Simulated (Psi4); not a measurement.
**B3LYP/6-31G(d) (Cartesian functions) run of CH3NS (thioformamide)**

Aim: the vertical ionisation energy of CH3NS (thioformamide) at B3LYP/6-31G* (Cartesian functions), from 2 runs. 

Program for the calculation: Psi4 1.11.

**Experimental background.**

**Q: What are the rotational constants in the ground state?**
A: Millimeter-wave absorption of the vapour at room temperature and about 10 Pa gives A₀ = 61754.8024 ± 0.0081, B₀ = 6101.80024 ± 0.00014 and C₀ = 5549.82889 ± 0.00013 MHz for the parent isotopologue [1]. The uncertainties are one standard deviation, and the constants refer to the A-reduction; the S-reduction moves B and C by about 0.03 MHz, far more than their errors [1]. Zero-point motion separates these constants from equilibrium ones by up to roughly 1%, so a calculated geometry needs a vibrational correction before a finer comparison.

**Q: How do isotopic substitution and vibrational excitation change them?**
A: Samples of natural abundance gave A₀, B₀ and C₀ as follows: 61632.104, 5952.38931 and 5424.98705 MHz for ³⁴S; 60002.038, 6085.09318 and 5521.38188 MHz for ¹³C; 61319.746, 5919.64877 and 5395.37815 MHz for ¹⁵N [1]. Their uncertainties are below 0.1 MHz in A₀ and below 0.001 MHz in B₀ and C₀ [1].
For the parent species, A, B and C are 61118.626, 6098.12788 and 5552.46610 MHz in v₁₂ = 1, and 61890.776, 6101.04527 and 5544.50067 MHz in v₉ = 1 [1]. These two states were fitted with Coriolis coupling between them [1], so their constants depend on how that coupling is modelled. The ground-state set is therefore the cleaner test of a computed structure.

**Q: What is known of the dipole moment?**
A: The component along the a axis is 3.99 ± 0.02 D, a value quoted from earlier work, which found the b-component to be weak [1].

**Q: Where are the infrared bands?**
A: In solid argon at 3 K the strongest bands lie at 3519.4, 3402.2, 1597.6, 1432.0, 1287.6 and 393.1 cm⁻¹ [2]. By position, the upper two are the antisymmetric and symmetric NH₂ stretches. All six are observed band positions in a host, not harmonic frequencies of the free molecule.

**Q: Which bands from the same experiments belong to another molecule?**
A: UV irradiation of the matrix produces new bands, assigned to four conformers of the thiolimine tautomer, HN=CH–SH [2]. They should not be set beside a calculation on thioformamide. In the labels below, the first letter gives the S–H orientation and the second the N–H orientation (c for s-cis, t for s-trans).
The CN torsion is placed at 940.0 cm⁻¹ for cc and 912.7 cm⁻¹ for tc [2]. The N–H bend is placed at 1162.2 cm⁻¹ for cc, at 1171.8 and 1173.2 cm⁻¹ for ct, and at 1176.9 cm⁻¹ for tt [2]. Four further bands, at 1346.2 (ct), 1349.3 (cc), 1352.7 (tc) and 1358.0 cm⁻¹ (tt), are described as C–H stretches [2], though their position is that of a C–H bend. The conformers were told apart by their response to the irradiation wavelength and with the help of computed spectra [2], so the closely spaced bands are not an independent check on such calculations.

Sources

[1] "Millimeter- and submillimeter-wave spectroscopy of thioformamide and interstellar search toward Sgr B2(N)" (2020, arXiv:2009.07592)
[2] "Characterization of the Simplest Thiolimine: The Higher Energy Tautomer of Thioformamide" (2021, doi:10.1002/chem.202005188)

The runs below aren't set against these values.

## 1. The system as given

The species is CH3NS (6 atoms), meant as a singlet with charge 0. As SMILES, `NC=S`. The shape is that of a PBE0-D4/def2-TZVP optimisation. This is one conformer, not always the lowest.

Bond lengths: N1–C2 1.334 Å, C2–S3 1.630 Å, N1–H4 1.007 Å, N1–H5 1.005 Å, C2–H6 1.092 Å. Angles: N1–C2–S3 126.0°, N1–C2–H6 112.7°, S3–C2–H6 121.3°, C2–N1–H4 119.2°, C2–N1–H5 121.6°, H4–N1–H5 119.2°.

## 2. Energy and forces at B3LYP/6-31G(d) (Cartesian functions)

run.py reads:

```python
import psi4

psi4.set_memory('2200 MB')
psi4.set_num_threads(1)
psi4.core.set_output_file('ch3ns.out', False)

m = psi4.geometry("""
N     -0.636300    -0.048520    -0.353380
C      0.513110     0.141070     0.297200
S      1.569440    -1.020450     0.735440
H     -0.905950    -0.983900    -0.612500
H     -1.239950     0.718840    -0.591650
H      0.699650     1.192950     0.524900
units angstrom
symmetry c1
no_reorient
no_com
""")

psi4.set_options({
    'puream': False,
    'e_convergence': 1e-09,
    'd_convergence': 1e-08,
    'scf_type': 'pk',
    'dft_radial_points': 99,
    'dft_spherical_points': 590,
})

e_tot, wfn = psi4.gradient("b3lyp/6-31G*", molecule=m, return_wfn=True)
psi4.oeprop(wfn, "DIPOLE", "QUADRUPOLE", "MAYER_INDICES")
print('gradient / Eh bohr^-1')
print(e_tot.np.round(6))
print(f'energy = {wfn.energy():.10f} Eh')
```

Command:

```sh
$ python run.py
```

ch3ns.out:

```text
[...]
  Running in c1 symmetry.
[...]
  Nuclear repulsion =   95.091829902267335
[...]
  Multiplicity = 1
[...]
  Nalpha       = 16
  Nbeta        = 16
[...]
    Number of basis functions: 55
[...]
   @RKS iter   1:  -492.67539325728870   -1.01168e-01   1.08282e-02 DIIS/ADIIS
[...]
   @RKS iter  11:  -492.84693131664517   -3.41061e-12   6.49591e-09 DIIS
[...]
    Orbital Energies [Eh]
    ---------------------
    Doubly Occupied:
       1A    -88.832321     2A    -14.390683     3A    -10.279518
       4A     -7.895916     5A     -5.860418     6A     -5.856756
       7A     -5.851406     8A     -0.961711     9A     -0.753899
      10A     -0.621489    11A     -0.570915    12A     -0.478791
      13A     -0.386320    14A     -0.369838    15A     -0.239498
      16A     -0.212818
[...]
  @RKS Final Energy:  -492.84693131664517
   => Energetics <=
    Nuclear Repulsion Energy =             95.0918299022673352
    One-Electron Energy =                -866.2174087340093820
    Two-Electron Energy =                 309.8531117923407123
    DFT Exchange-Correlation Energy =     -31.5744642772438553
    Empirical Dispersion Energy =           0.0000000000000000
    VV10 Nonlocal Energy =                  0.0000000000000000
    Total Energy =                       -492.8469313166451684
[...]
  -Total Gradient:
     Atom            X                  Y                   Z
    ------   -----------------  -----------------  -----------------
       1        0.004067526999    -0.000269112320     0.002189998378
       2       -0.000153838882    -0.009846956166    -0.001265407445
       3       -0.010523867951     0.011179296184    -0.004413651817
       4        0.002129109759     0.003993970715     0.001643467886
       5        0.003941381060    -0.003293434856     0.001757551129
       6        0.000536510527    -0.001764810397     0.000086180826
[...]
 Multipole Moments:
 ------------------------------------------------------------------------------------
     Multipole            Electronic (a.u.)      Nuclear  (a.u.)        Total (a.u.)
 ------------------------------------------------------------------------------------
 L = 1.  Multiply by 2.5417464519 to convert [e a0] to [Debye]
 Dipole X            :        -43.5820184           42.1207670           -1.4612514
 Dipole Y            :         28.9866836          -28.1428030            0.8438806
 Dipole Z            :        -20.3456565           19.6481061           -0.6975504
 Magnitude           :                                                    1.8259153
 L = 2.  Multiply by 1.3450342976 to convert [e a0^2] to [Debye ang]
 Quadrupole XX       :       -187.3857839          166.6681564          -20.7176275
 Quadrupole XY       :         87.8465480          -86.2035597            1.6429884
[...]
```

On the terminal:

```text
gradient / Eh bohr^-1
[[ 4.0680e-03 -2.6900e-04  2.1900e-03]
 [-1.5400e-04 -9.8470e-03 -1.2650e-03]
 [-1.0524e-02  1.1179e-02 -4.4140e-03]
 [ 2.1290e-03  3.9940e-03  1.6430e-03]
 [ 3.9410e-03 -3.2930e-03  1.7580e-03]
 [ 5.3700e-04 -1.7650e-03  8.6000e-05]]
energy = -492.8469313166 Eh
```

Wall time 9.6 s (1 thread of Intel Xeon Platinum 8488C (Sapphire Rapids), shared host); peak memory 0.72 GiB.

## 3. The doublet cation at the same level

calc.dat reads:

```
memory 2200 mb

molecule mol {
  1 2
  N
  C 1 1.334295
  S 2 1.630036 1 126.02122
  H 1 1.007368 2 119.20541 3 -0.00058
  H 1 1.004991 4 119.15796 2 179.98712
  H 2 1.092289 1 112.68043 5 0.01602
  symmetry c1
  no_reorient
  no_com
}

set reference uks
set puream false
set e_convergence 1e-09
set d_convergence 1e-08
set scf_type pk
set dft_radial_points 99
set dft_spherical_points 590
set maxiter 100

E, wfn = gradient('b3lyp/6-31G*', return_wfn=True)
oeprop(wfn, 'LOWDIN_CHARGES', 'QUADRUPOLE', 'WIBERG_LOWDIN_INDICES', title='B3LYP')
```

Command:

```sh
$ psi4 calc.dat calc.out -n 1
```

calc.out, shortened:

```text
[...]
  Running in c1 symmetry.
[...]
  Nuclear repulsion =   95.091810876653966
[...]
  Multiplicity = 2
[...]
  Nalpha       = 16
  Nbeta        = 15
[...]
    Number of basis functions: 55
[...]
   @UKS iter   1:  -492.39774217507869    1.76482e-01   1.00149e-02 ADIIS/DIIS
[...]
   @UKS iter  15:  -492.53266592297871   -9.66338e-13   5.04517e-09 DIIS
[...]
   @S^2 Observed:                7.545640831E-01
[...]
  @UKS Final Energy:  -492.53266592297871
   => Energetics <=
    Nuclear Repulsion Energy =             95.0918108766539660
    One-Electron Energy =                -857.0584124423440926
    Two-Electron Energy =                 300.7552142738796306
    DFT Exchange-Correlation Energy =     -31.3212786311682478
    Empirical Dispersion Energy =           0.0000000000000000
    VV10 Nonlocal Energy =                  0.0000000000000000
    Total Energy =                       -492.5326659229787083
[...]
  -Total Gradient:
     Atom            X                  Y                   Z
    ------   -----------------  -----------------  -----------------
       1       -0.000003285790     0.010335279281    -0.034707599398
       2        0.000004796367    -0.032122673603     0.052405124365
       3        0.000001125324     0.024508313833    -0.025025928600
       4       -0.000001543713     0.003881560032     0.010993467606
       5        0.000002689350    -0.008300537857     0.005534991275
       6       -0.000003782053     0.001697751333    -0.009204074697
[...]
 Multipole Moments:
 ------------------------------------------------------------------------------------
     Multipole            Electronic (a.u.)      Nuclear  (a.u.)        Total (a.u.)
 ------------------------------------------------------------------------------------
 L = 1.  Multiply by 2.5417464519 to convert [e a0] to [Debye]
 Dipole X            :         -0.0000043            0.0001228            0.0001186
 Dipole Y            :         -2.0110020            2.8013631            0.7903611
 Dipole Z            :          2.4183069           -3.4358911           -1.0175842
 Magnitude           :                                                    1.2884674
 L = 2.  Multiply by 1.3450342976 to convert [e a0^2] to [Debye ang]
 Quadrupole XX       :        -18.1739399            0.0000001          -18.1739398
 Quadrupole XY       :         -0.0003656            0.0006542            0.0002886
[...]
```

Wall time 17 s (1 thread of Intel Xeon Platinum 8488C (Sapphire Rapids), shared host); peak memory 0.72 GiB.

## 4. Summary of results

At B3LYP/6-31G* (Cartesian functions):

| quantity | value |
| --- | --- |
| singlet CH3NS: total energy | -492.84693 Eh |
| singlet CH3NS: dipole moment | 4.64 D |
| singlet CH3NS: HOMO energy | -5.79 eV |
| singlet CH3NS: LUMO energy | -0.85 eV |
| singlet CH3NS: HOMO–LUMO gap | 4.94 eV |
| singlet CH3NS: largest force on an atom | 0.821 eV/Å |
| doublet cation: total energy | -492.53267 Eh |
| doublet cation: HOMO energy (highest over α and β) | -13.80 eV |
| doublet cation: LUMO energy (lowest over α and β) | -11.28 eV |
| doublet cation: ⟨S²⟩ | 0.755 |
| doublet cation: largest force on an atom | 3.161 eV/Å |
| vertical ionisation energy (to the doublet cation) | 8.552 eV |

**Reading.** Removing an electron at fixed nuclei costs 8.55 eV (197 kcal/mol). The largest force (singlet CH3NS) is 0.82 eV/Å: the shape isn't a stationary point for this species at this level. The negative HOMO energy of the first species, 5.79 eV, lies 2.76 eV below that difference.
